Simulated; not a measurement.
# C₂H (doublet): wB97M-V, B2PLYP over a scan of the distance C1–C2, 6-31G

Aim: run C₂H (doublet) with these functionals over a scan of the distance C1–C2, and hold them against the top wave-function level at the same points.

Program: an electronic-structure code, Gaussian basis. Level of theory: 6-31G, all electrons in the functionals, frozen cores in the correlation of double hybrids and RPA. These are calculated values, not measurements.

To be run: wB97M-V, B2PLYP, at 0.974 Å; 1.093 Å; 1.200 Å; 1.320 Å; 1.432 Å; 1.617 Å; 1.884 Å; 2.187 Å; 2.677 Å; 3.181 Å; 4.156 Å.

31 further runs of the same task are left out: 5 for a known fault of the program, 22 that didn't finish, 4 set aside as unsound or not needed. Runs told in other sessions of the task aren't counted.

## 1. What is computed

The geometry derives from a PBE0/def2-TZVP stationary point (not a proven minimum). One bond is set to the value named and the two fragments are kept rigid.

3 atoms, charge 0, spin multiplicity 2.

Atoms are counted from 1 here; the program's logs count them from 0.

Bond lengths: C1–C2 1.200 Å, C1–H3 1.066 Å. Angles: C2–C1–H3 180.0°.

Coordinates:

```xyz
3
charge 0, multiplicity 2
C     0.00000    0.00000    0.04473
C     0.00000    0.00000   -1.15548
H     0.00000    0.00000    1.11075
```

No dispersion term is added; wB97M-V holds VV10 nonlocal correlation.

The geometry shown and the zero of energy belong to the point 1.200 Å. The yardstick, FCI, and other wave-function levels (R restricted, U unrestricted, valence and pair active spaces) come from earlier runs.

## 2. wB97M-V, 0.974 Å

Input file in.yaml:

```yaml
crystal:
  periodic: [false, false, false]
  atoms:
    - {symbol: C, position_ang: [0.000000, 0.000000, -0.030672]}
    - {symbol: C, position_ang: [0.000000, 0.000000, -1.004672]}
    - {symbol: H, position_ang: [0.000000, 0.000000, 1.035345]}
basis:
  gaussian: {orbitals: 6-31G}
magnetization: {spin_polarized: true, initial_magnetization: 1}
hamiltonian: {xc: {name: wB97M-V}}
output: {forces: true, orbitals: {seedname: orbitals}}
```

The run is started by

```sh
$ dft run in.yaml --threads 1 --pin off --events-out ev --progress --plain --max-ram 2393MiB
```

The program printed (excerpt; [...] marks lines left out):

```text
Functional definition: wB97M-V
  name "wB97M-V"
  cite "Mardirossian & Head-Gordon, J. Chem. Phys. 144, 214110 (2016) doi:10.1063/1.4952647"
  cite "Becke, J. Chem. Phys. 107, 8554 (1997) doi:10.1063/1.475007"
  cite "Vydrov & Van Voorhis, J. Chem. Phys. 133, 244103 (2010) doi:10.1063/1.3521275"
  # Of w^i u^j: cxij and so on, Table III.
[...]
  gx(w, u) = 1 - cx + cx01*u + cx10*w
  gss(w, u) = css00 + css04*u^4 + css10*w + css20*w^2 + css43*w^4*u^3
  gos(w, u) = cos00 + cos10*w + (cos20 + cos21*u)*w^2 + (cos60 + cos61*u)*w^6
[...]
      + integral(e_c_pw_mod_opposite_spin*gos(b97_w_opposite, b97_u_opposite)) + vv10(b, c)
286 factors; integrals over basis functions are off by at most 2.2e-4 eV
91 factors; integrals over basis functions are off by at most 4.2e-6 eV
[...]
mean field -2078.14502928 eV, -76.3704212086 hartree, gradient 3.7e-5 eV, S^2 0.758474; 0 other end points of the search recorded, 0 dependent functions left out
[...]
reference -2078.14504669 eV, -76.3704218486 hartree; 7, 6 occupied and 13, 14 virtual orbitals, 286 factors
Total energy: -2078.14504669 eV, -76.3704218486 hartree
Atom 0 at     0.000000     0.000000    -0.030672 Å, force    -0.000000    -0.000000    52.516207 eV/Å
Atom 1 at     0.000000     0.000000    -1.004672 Å, force    -0.000000    -0.000000   -52.187550 eV/Å
Atom 2 at     0.000000     0.000000     1.035345 Å, force     0.000000    -0.000000    -0.328657 eV/Å
Dipole moment:     0.000000     0.000000     0.130814 e Å
```

It took 1.7 s on 1 thread of Arm Neoverse V1, shared host.

From the report: ⟨S²⟩ of the determinant 0.758 (pure doublet: 0.75).

## 3. wB97M-V, 1.093 Å

Input file in.yaml:

```yaml
crystal:
  periodic: [false, false, false]
  atoms:
    - {symbol: C, position_ang: [0.000000, 0.000000, 0.008994]}
    - {symbol: C, position_ang: [0.000000, 0.000000, -1.084006]}
    - {symbol: H, position_ang: [0.000000, 0.000000, 1.075011]}
basis:
  gaussian: {orbitals: 6-31G}
magnetization: {spin_polarized: true, initial_magnetization: 1}
hamiltonian: {xc: {name: wB97M-V}}
output: {orbitals: {seedname: orbitals}}
```

Same command.

The program printed (excerpt; [...] marks lines left out):

```text
Functional definition: wB97M-V
  name "wB97M-V"
  cite "Mardirossian & Head-Gordon, J. Chem. Phys. 144, 214110 (2016) doi:10.1063/1.4952647"
  cite "Becke, J. Chem. Phys. 107, 8554 (1997) doi:10.1063/1.475007"
  cite "Vydrov & Van Voorhis, J. Chem. Phys. 133, 244103 (2010) doi:10.1063/1.3521275"
  # Of w^i u^j: cxij and so on, Table III.
[...]
  gx(w, u) = 1 - cx + cx01*u + cx10*w
  gss(w, u) = css00 + css04*u^4 + css10*w + css20*w^2 + css43*w^4*u^3
  gos(w, u) = cos00 + cos10*w + (cos20 + cos21*u)*w^2 + (cos60 + cos61*u)*w^6
[...]
      + integral(e_c_pw_mod_opposite_spin*gos(b97_w_opposite, b97_u_opposite)) + vv10(b, c)
286 factors; integrals over basis functions are off by at most 2.4e-4 eV
91 factors; integrals over basis functions are off by at most 3.8e-6 eV
[...]
mean field -2082.13392202 eV, -76.5170103133 hartree, gradient 8.9e-5 eV, S^2 0.765096; 1 other end points of the search recorded, 0 dependent functions left out
reference -2082.13393958 eV, -76.5170109586 hartree; 7, 6 occupied and 13, 14 virtual orbitals, 286 factors
Total energy: -2082.13393958 eV, -76.5170109586 hartree
```

Wall time 1.5 s (1 thread of Arm Neoverse V1, shared host).

From the report: ⟨S²⟩ of the determinant 0.765 (pure doublet: 0.75).

## 4. wB97M-V, 1.200 Å

Input file in.yaml:

```yaml
crystal:
  periodic: [false, false, false]
  atoms:
    - {symbol: C, position_ang: [0.000000, 0.000000, 0.044733]}
    - {symbol: C, position_ang: [0.000000, 0.000000, -1.155483]}
    - {symbol: H, position_ang: [0.000000, 0.000000, 1.110750]}
basis:
  gaussian: {orbitals: 6-31G}
magnetization: {spin_polarized: true, initial_magnetization: 1}
hamiltonian: {xc: {name: wB97M-V}}
output: {orbitals: {seedname: orbitals}}
```

The command is unchanged.

The program printed (excerpt; [...] marks lines left out):

```text
Functional definition: wB97M-V
  name "wB97M-V"
  cite "Mardirossian & Head-Gordon, J. Chem. Phys. 144, 214110 (2016) doi:10.1063/1.4952647"
  cite "Becke, J. Chem. Phys. 107, 8554 (1997) doi:10.1063/1.475007"
  cite "Vydrov & Van Voorhis, J. Chem. Phys. 133, 244103 (2010) doi:10.1063/1.3521275"
  # Of w^i u^j: cxij and so on, Table III.
[...]
  gx(w, u) = 1 - cx + cx01*u + cx10*w
  gss(w, u) = css00 + css04*u^4 + css10*w + css20*w^2 + css43*w^4*u^3
  gos(w, u) = cos00 + cos10*w + (cos20 + cos21*u)*w^2 + (cos60 + cos61*u)*w^6
[...]
      + integral(e_c_pw_mod_opposite_spin*gos(b97_w_opposite, b97_u_opposite)) + vv10(b, c)
286 factors; integrals over basis functions are off by at most 2.5e-4 eV
91 factors; integrals over basis functions are off by at most 4.9e-6 eV
[...]
mean field -2083.11353236 eV, -76.5530103293 hartree, gradient 2.3e-5 eV, S^2 0.776616; 1 other end points of the search recorded, 0 dependent functions left out
reference -2083.11355008 eV, -76.5530109803 hartree; 7, 6 occupied and 13, 14 virtual orbitals, 286 factors
Total energy: -2083.11355008 eV, -76.5530109803 hartree
```

Wall time 1.7 s (1 thread of Arm Neoverse V1, shared host).

From the report: ⟨S²⟩ of the determinant 0.777 (pure doublet: 0.75).

## 5. wB97M-V, 1.320 Å

Input file in.yaml:

```yaml
crystal:
  periodic: [false, false, false]
  atoms:
    - {symbol: C, position_ang: [0.000000, 0.000000, 0.084661]}
    - {symbol: C, position_ang: [0.000000, 0.000000, -1.235339]}
    - {symbol: H, position_ang: [0.000000, 0.000000, 1.150678]}
basis:
  gaussian: {orbitals: 6-31G}
magnetization: {spin_polarized: true, initial_magnetization: 1}
hamiltonian: {xc: {name: wB97M-V}}
output: {forces: true, orbitals: {seedname: orbitals}}
```

Launched as before.

The program printed (excerpt; [...] marks lines left out):

```text
Functional definition: wB97M-V
  name "wB97M-V"
  cite "Mardirossian & Head-Gordon, J. Chem. Phys. 144, 214110 (2016) doi:10.1063/1.4952647"
  cite "Becke, J. Chem. Phys. 107, 8554 (1997) doi:10.1063/1.475007"
  cite "Vydrov & Van Voorhis, J. Chem. Phys. 133, 244103 (2010) doi:10.1063/1.3521275"
  # Of w^i u^j: cxij and so on, Table III.
[...]
  gx(w, u) = 1 - cx + cx01*u + cx10*w
  gss(w, u) = css00 + css04*u^4 + css10*w + css20*w^2 + css43*w^4*u^3
  gos(w, u) = cos00 + cos10*w + (cos20 + cos21*u)*w^2 + (cos60 + cos61*u)*w^6
[...]
      + integral(e_c_pw_mod_opposite_spin*gos(b97_w_opposite, b97_u_opposite)) + vv10(b, c)
286 factors; integrals over basis functions are off by at most 2.6e-4 eV
91 factors; integrals over basis functions are off by at most 4.7e-6 eV
[...]
mean field -2082.80542930 eV, -76.5416877505 hartree, gradient 7.4e-6 eV, S^2 0.751617; 1 other end points of the search recorded, 0 dependent functions left out
[...]
reference -2082.80544714 eV, -76.5416884060 hartree; 7, 6 occupied and 13, 14 virtual orbitals, 286 factors
Total energy: -2082.80544714 eV, -76.5416884060 hartree
Atom 0 at     0.000000     0.000000     0.084661 Å, force    -0.000000     0.000000    -1.566013 eV/Å
Atom 1 at     0.000000     0.000000    -1.235339 Å, force    -0.000000     0.000000     1.305451 eV/Å
Atom 2 at     0.000000     0.000000     1.150678 Å, force     0.000000     0.000000     0.260562 eV/Å
Dipole moment:    -0.000000    -0.000000     0.571714 e Å
```

Wall time 2.1 s (1 thread of Arm Neoverse V1, shared host).

From the report: ⟨S²⟩ of the determinant 0.752 (pure doublet: 0.75).

From 1.200 Å: +29.7 kJ/mol.

## 6. wB97M-V, 1.432 Å

Input file in.yaml:

```yaml
crystal:
  periodic: [false, false, false]
  atoms:
    - {symbol: C, position_ang: [0.000000, 0.000000, 0.121994]}
    - {symbol: C, position_ang: [0.000000, 0.000000, -1.310006]}
    - {symbol: H, position_ang: [0.000000, 0.000000, 1.188011]}
basis:
  gaussian: {orbitals: 6-31G}
magnetization: {spin_polarized: true, initial_magnetization: 1}
hamiltonian: {xc: {name: wB97M-V}}
output: {orbitals: {seedname: orbitals}}
```

Launched as before.

The program printed (excerpt; [...] marks lines left out):

```text
Functional definition: wB97M-V
  name "wB97M-V"
  cite "Mardirossian & Head-Gordon, J. Chem. Phys. 144, 214110 (2016) doi:10.1063/1.4952647"
  cite "Becke, J. Chem. Phys. 107, 8554 (1997) doi:10.1063/1.475007"
  cite "Vydrov & Van Voorhis, J. Chem. Phys. 133, 244103 (2010) doi:10.1063/1.3521275"
  # Of w^i u^j: cxij and so on, Table III.
[...]
  gx(w, u) = 1 - cx + cx01*u + cx10*w
  gss(w, u) = css00 + css04*u^4 + css10*w + css20*w^2 + css43*w^4*u^3
  gos(w, u) = cos00 + cos10*w + (cos20 + cos21*u)*w^2 + (cos60 + cos61*u)*w^6
[...]
      + integral(e_c_pw_mod_opposite_spin*gos(b97_w_opposite, b97_u_opposite)) + vv10(b, c)
286 factors; integrals over basis functions are off by at most 2.7e-4 eV
91 factors; integrals over basis functions are off by at most 4.8e-6 eV
[...]
mean field -2082.33540411 eV, -76.5244146433 hartree, gradient 4.9e-5 eV, S^2 0.752781; 1 other end points of the search recorded, 0 dependent functions left out
reference -2082.33542217 eV, -76.5244153070 hartree; 7, 6 occupied and 13, 14 virtual orbitals, 286 factors
Total energy: -2082.33542217 eV, -76.5244153070 hartree
```

It took 2 s on 1 thread of Arm Neoverse V1, shared host.

From the report: ⟨S²⟩ of the determinant 0.753 (pure doublet: 0.75).

From 1.200 Å: +75.1 kJ/mol.

## 7. wB97M-V, 1.617 Å

Input file in.yaml:

```yaml
crystal:
  periodic: [false, false, false]
  atoms:
    - {symbol: C, position_ang: [0.000000, 0.000000, 0.183661]}
    - {symbol: C, position_ang: [0.000000, 0.000000, -1.433339]}
    - {symbol: H, position_ang: [0.000000, 0.000000, 1.249678]}
basis:
  gaussian: {orbitals: 6-31G}
magnetization: {spin_polarized: true, initial_magnetization: 1}
hamiltonian: {xc: {name: wB97M-V}}
output: {forces: true, orbitals: {seedname: orbitals}}
```

The command is unchanged.

The program printed (excerpt; [...] marks lines left out):

```text
Functional definition: wB97M-V
  name "wB97M-V"
  cite "Mardirossian & Head-Gordon, J. Chem. Phys. 144, 214110 (2016) doi:10.1063/1.4952647"
  cite "Becke, J. Chem. Phys. 107, 8554 (1997) doi:10.1063/1.475007"
  cite "Vydrov & Van Voorhis, J. Chem. Phys. 133, 244103 (2010) doi:10.1063/1.3521275"
  # Of w^i u^j: cxij and so on, Table III.
[...]
  gx(w, u) = 1 - cx + cx01*u + cx10*w
  gss(w, u) = css00 + css04*u^4 + css10*w + css20*w^2 + css43*w^4*u^3
  gos(w, u) = cos00 + cos10*w + (cos20 + cos21*u)*w^2 + (cos60 + cos61*u)*w^6
[...]
      + integral(e_c_pw_mod_opposite_spin*gos(b97_w_opposite, b97_u_opposite)) + vv10(b, c)
286 factors; integrals over basis functions are off by at most 2.7e-4 eV
91 factors; integrals over basis functions are off by at most 4.3e-6 eV
[...]
mean field -2080.78281638 eV, -76.4673580965 hartree, gradient 3.4e-5 eV, S^2 0.778502; 2 other end points of the search recorded, 0 dependent functions left out
[...]
reference -2080.78283483 eV, -76.4673587749 hartree; 7, 6 occupied and 13, 14 virtual orbitals, 286 factors
Total energy: -2080.78283483 eV, -76.4673587749 hartree
Atom 0 at     0.000000     0.000000     0.183661 Å, force     0.000000    -0.000000   -10.113688 eV/Å
Atom 1 at     0.000000     0.000000    -1.433339 Å, force    -0.000000     0.000000     9.448306 eV/Å
Atom 2 at     0.000000     0.000000     1.249678 Å, force    -0.000000     0.000000     0.665382 eV/Å
Dipole moment:     0.000000    -0.000000     0.433071 e Å
```

Run time: 2.6 s. Hardware: 1 thread of Arm Neoverse V1, shared host.

From the report: ⟨S²⟩ of the determinant 0.779 (pure doublet: 0.75).

From 1.200 Å: +224.9 kJ/mol.

## 8. wB97M-V, 1.884 Å

Input file in.yaml:

```yaml
crystal:
  periodic: [false, false, false]
  atoms:
    - {symbol: C, position_ang: [0.000000, 0.000000, 0.272661]}
    - {symbol: C, position_ang: [0.000000, 0.000000, -1.611339]}
    - {symbol: H, position_ang: [0.000000, 0.000000, 1.338678]}
basis:
  gaussian: {orbitals: 6-31G}
magnetization: {spin_polarized: true, initial_magnetization: 1}
hamiltonian: {xc: {name: wB97M-V}}
output: {orbitals: {seedname: orbitals}}
```

Launched as before.

The program printed (excerpt; [...] marks lines left out):

```text
Functional definition: wB97M-V
  name "wB97M-V"
  cite "Mardirossian & Head-Gordon, J. Chem. Phys. 144, 214110 (2016) doi:10.1063/1.4952647"
  cite "Becke, J. Chem. Phys. 107, 8554 (1997) doi:10.1063/1.475007"
  cite "Vydrov & Van Voorhis, J. Chem. Phys. 133, 244103 (2010) doi:10.1063/1.3521275"
  # Of w^i u^j: cxij and so on, Table III.
[...]
  gx(w, u) = 1 - cx + cx01*u + cx10*w
  gss(w, u) = css00 + css04*u^4 + css10*w + css20*w^2 + css43*w^4*u^3
  gos(w, u) = cos00 + cos10*w + (cos20 + cos21*u)*w^2 + (cos60 + cos61*u)*w^6
[...]
      + integral(e_c_pw_mod_opposite_spin*gos(b97_w_opposite, b97_u_opposite)) + vv10(b, c)
286 factors; integrals over basis functions are off by at most 2.7e-4 eV
91 factors; integrals over basis functions are off by at most 3.9e-6 eV
[...]
mean field -2078.57705799 eV, -76.3862979711 hartree, gradient 9.4e-6 eV, S^2 1.382837; 2 other end points of the search recorded, 0 dependent functions left out
reference -2078.57707697 eV, -76.3862986686 hartree; 7, 6 occupied and 13, 14 virtual orbitals, 286 factors
Total energy: -2078.57707697 eV, -76.3862986686 hartree
```

Wall time 4.2 s (1 thread of Arm Neoverse V1, shared host).

From the report: ⟨S²⟩ of the determinant 1.383 (pure doublet: 0.75). The determinant of wB97M-V (⟨S²⟩ 1.38) is far from a pure spin state, so its energy mixes those of several spin states; that is harmless only where they are near-degenerate.

From 1.200 Å: +437.7 kJ/mol.

## 9. wB97M-V, 2.187 Å

Input file in.yaml:

```yaml
crystal:
  periodic: [false, false, false]
  atoms:
    - {symbol: C, position_ang: [0.000000, 0.000000, 0.373661]}
    - {symbol: C, position_ang: [0.000000, 0.000000, -1.813339]}
    - {symbol: H, position_ang: [0.000000, 0.000000, 1.439678]}
basis:
  gaussian: {orbitals: 6-31G}
magnetization: {spin_polarized: true, initial_magnetization: 1}
hamiltonian: {xc: {name: wB97M-V}}
output: {orbitals: {seedname: orbitals}}
```

Launched as before.

The program printed (excerpt; [...] marks lines left out):

```text
Functional definition: wB97M-V
  name "wB97M-V"
  cite "Mardirossian & Head-Gordon, J. Chem. Phys. 144, 214110 (2016) doi:10.1063/1.4952647"
  cite "Becke, J. Chem. Phys. 107, 8554 (1997) doi:10.1063/1.475007"
  cite "Vydrov & Van Voorhis, J. Chem. Phys. 133, 244103 (2010) doi:10.1063/1.3521275"
  # Of w^i u^j: cxij and so on, Table III.
[...]
  gx(w, u) = 1 - cx + cx01*u + cx10*w
  gss(w, u) = css00 + css04*u^4 + css10*w + css20*w^2 + css43*w^4*u^3
  gos(w, u) = cos00 + cos10*w + (cos20 + cos21*u)*w^2 + (cos60 + cos61*u)*w^6
[...]
      + integral(e_c_pw_mod_opposite_spin*gos(b97_w_opposite, b97_u_opposite)) + vv10(b, c)
286 factors; integrals over basis functions are off by at most 2.8e-4 eV
91 factors; integrals over basis functions are off by at most 4.3e-6 eV
[...]
mean field -2076.83434714 eV, -76.3222545284 hartree, gradient 2.0e-5 eV, S^2 1.754305; 4 other end points of the search recorded, 0 dependent functions left out
reference -2076.83436687 eV, -76.3222552535 hartree; 7, 6 occupied and 13, 14 virtual orbitals, 286 factors
Total energy: -2076.83436687 eV, -76.3222552535 hartree
```

It took 4.5 s on 1 thread of Arm Neoverse V1, shared host.

From the report: ⟨S²⟩ of the determinant 1.754 (pure doublet: 0.75). The determinant of wB97M-V (⟨S²⟩ 1.75) is far from a pure spin state, so its energy mixes those of several spin states; that is harmless only where they are near-degenerate.

From 1.200 Å: +605.8 kJ/mol.

## 10. wB97M-V, 2.677 Å

Input file in.yaml:

```yaml
crystal:
  periodic: [false, false, false]
  atoms:
    - {symbol: C, position_ang: [0.000000, 0.000000, 0.536994]}
    - {symbol: C, position_ang: [0.000000, 0.000000, -2.140006]}
    - {symbol: H, position_ang: [0.000000, 0.000000, 1.603011]}
basis:
  gaussian: {orbitals: 6-31G}
magnetization: {spin_polarized: true, initial_magnetization: 1}
hamiltonian: {xc: {name: wB97M-V}}
output: {forces: true, orbitals: {seedname: orbitals}}
```

Launched as before.

The program printed (excerpt; [...] marks lines left out):

```text
Functional definition: wB97M-V
  name "wB97M-V"
  cite "Mardirossian & Head-Gordon, J. Chem. Phys. 144, 214110 (2016) doi:10.1063/1.4952647"
  cite "Becke, J. Chem. Phys. 107, 8554 (1997) doi:10.1063/1.475007"
  cite "Vydrov & Van Voorhis, J. Chem. Phys. 133, 244103 (2010) doi:10.1063/1.3521275"
  # Of w^i u^j: cxij and so on, Table III.
[...]
  gx(w, u) = 1 - cx + cx01*u + cx10*w
  gss(w, u) = css00 + css04*u^4 + css10*w + css20*w^2 + css43*w^4*u^3
  gos(w, u) = cos00 + cos10*w + (cos20 + cos21*u)*w^2 + (cos60 + cos61*u)*w^6
[...]
      + integral(e_c_pw_mod_opposite_spin*gos(b97_w_opposite, b97_u_opposite)) + vv10(b, c)
286 factors; integrals over basis functions are off by at most 2.9e-4 eV
91 factors; integrals over basis functions are off by at most 4.7e-6 eV
[...]
mean field -2075.88598385 eV, -76.2874028206 hartree, gradient 1.4e-5 eV, S^2 1.735571; 10 other end points of the search recorded, 0 dependent functions left out
[...]
reference -2075.88600459 eV, -76.2874035827 hartree; 7, 6 occupied and 13, 14 virtual orbitals, 286 factors
Total energy: -2075.88600459 eV, -76.2874035827 hartree
Atom 0 at     0.000000     0.000000     0.536994 Å, force     0.000000     0.000000    -2.937003 eV/Å
Atom 1 at     0.000000     0.000000    -2.140006 Å, force     0.000000     0.000000     0.750919 eV/Å
Atom 2 at     0.000000     0.000000     1.603011 Å, force    -0.000000    -0.000000     2.186085 eV/Å
Dipole moment:     0.000000     0.000000     0.547615 e Å
```

Run time: 8.5 s. Hardware: 1 thread of Arm Neoverse V1, shared host.

From the report: ⟨S²⟩ of the determinant 1.736 (pure doublet: 0.75). The determinant of wB97M-V (⟨S²⟩ 1.74) is far from a pure spin state, so its energy mixes those of several spin states; that is harmless only where they are near-degenerate.

From 1.200 Å: +697.4 kJ/mol.

## 11. wB97M-V, 3.181 Å

Input file in.yaml:

```yaml
crystal:
  periodic: [false, false, false]
  atoms:
    - {symbol: C, position_ang: [0.000000, 0.000000, 0.704994]}
    - {symbol: C, position_ang: [0.000000, 0.000000, -2.476006]}
    - {symbol: H, position_ang: [0.000000, 0.000000, 1.771011]}
basis:
  gaussian: {orbitals: 6-31G}
magnetization: {spin_polarized: true, initial_magnetization: 1}
hamiltonian: {xc: {name: wB97M-V}}
output: {orbitals: {seedname: orbitals}}
```

Launched as before.

The program printed (excerpt; [...] marks lines left out):

```text
Functional definition: wB97M-V
  name "wB97M-V"
  cite "Mardirossian & Head-Gordon, J. Chem. Phys. 144, 214110 (2016) doi:10.1063/1.4952647"
  cite "Becke, J. Chem. Phys. 107, 8554 (1997) doi:10.1063/1.475007"
  cite "Vydrov & Van Voorhis, J. Chem. Phys. 133, 244103 (2010) doi:10.1063/1.3521275"
  # Of w^i u^j: cxij and so on, Table III.
[...]
  gx(w, u) = 1 - cx + cx01*u + cx10*w
  gss(w, u) = css00 + css04*u^4 + css10*w + css20*w^2 + css43*w^4*u^3
  gos(w, u) = cos00 + cos10*w + (cos20 + cos21*u)*w^2 + (cos60 + cos61*u)*w^6
[...]
      + integral(e_c_pw_mod_opposite_spin*gos(b97_w_opposite, b97_u_opposite)) + vv10(b, c)
286 factors; integrals over basis functions are off by at most 3.1e-4 eV
91 factors; integrals over basis functions are off by at most 3.1e-6 eV
[...]
mean field -2075.65600502 eV, -76.2789512544 hartree, gradient 1.5e-6 eV, S^2 1.750463; 10 other end points of the search recorded, 0 dependent functions left out
reference -2075.65602650 eV, -76.2789520439 hartree; 7, 6 occupied and 13, 14 virtual orbitals, 286 factors
Total energy: -2075.65602650 eV, -76.2789520439 hartree
```

Run time: 13 s. Hardware: 1 thread of Arm Neoverse V1, shared host.

From the report: ⟨S²⟩ of the determinant 1.750 (pure doublet: 0.75). The determinant of wB97M-V (⟨S²⟩ 1.75) is far from a pure spin state, so its energy mixes those of several spin states; that is harmless only where they are near-degenerate.

From 1.200 Å: +719.5 kJ/mol.

(Continued in part 2 of 2.)
